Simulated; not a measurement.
With r²SCAN (plane waves, PAW), HgTe in the zinc blende structure (F-43m) relaxes to a = 6.573 Å. Te has 4 nearest neighbours from 2.85 Å (tetrahedral); Hg has 4 nearest neighbours from 2.85 Å (tetrahedral). Its formation energy from the elements is -19 kJ/mol of atoms, with no fitted shifts.

Electronic character: no gap, with almost no states at the Fermi level (zero-gap or semimetallic). Gap from r²SCAN with spin–orbit coupling: none (a zero-gap semimetal).

An equation-of-state fit gives a bulk modulus of 40.1 GPa. The relaxed-ion elastic constants in GPa are C11 = 50.4, C12 = 34.9, C44 = 20.4. The elastic constants imply a Debye temperature near 137 K. The highest mode at Γ lies at 101 cm⁻¹. Bader charges are Te -0.18, Hg +0.18 e.

Measured, for comparison: a (Å) 6.460 [room temperature; as given in R. J. Cava, Huiwen Ji, M. K. Fuccillo et al., Journal of Materials Chemistry C (2013), arXiv:1302.1059] against 6.573; B₀ (GPa) 42.3 [temperature not stated; as given in Cormac Toher, Corey Oses, Jose J. Plata et al., Physical Review Materials (2017), arXiv:1611.05714] against 40.1; K_Hill (GPa) 42.3 [temperature not stated; as given in Cormac Toher, Corey Oses, Jose J. Plata et al., Physical Review Materials (2017), arXiv:1611.05714] against 40.1. The calculation is for a static lattice.

Symmetry was held in the r²SCAN relaxation; of distortions, only those at the zone centre were tested. As this level gives no gap, shear constants depend on the k-mesh and smearing (Fermi–Dirac, 0.1 eV here). As this level gives no gap, phonon frequencies hold no LO–TO term and depend on the k-mesh and smearing (Fermi–Dirac, 0.1 eV here). The references are the lowest solids computed at this level, not always the standard phases. Spin–orbit coupling is left out wherever it is not named.

Potentials: the later of the program's two PAW sets.
